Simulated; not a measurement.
**Question.** MgTe (zinc blende, F-43m) is relaxed with DFT-PBE with PAW potentials. What lattice parameters of the conventional cell result?

**Answer.** a = 6.509 Å.

**Question.** Is it a metal or does it have a gap at this level?

**Answer.** A gap of 2.33 eV, direct.

Measured, for comparison: gap (eV) 3.67 [0 K or low temperature; 2 K; as given in arXiv:1206.3780] against 2.33. The calculation is for a static lattice.

Symmetry was held in the PBE relaxation; phonons on a q-mesh show no instability. Scalar-relativistic: spin–orbit coupling is off unless named, which matters more the heavier the elements.

Potentials: the later of the program's two PAW sets.
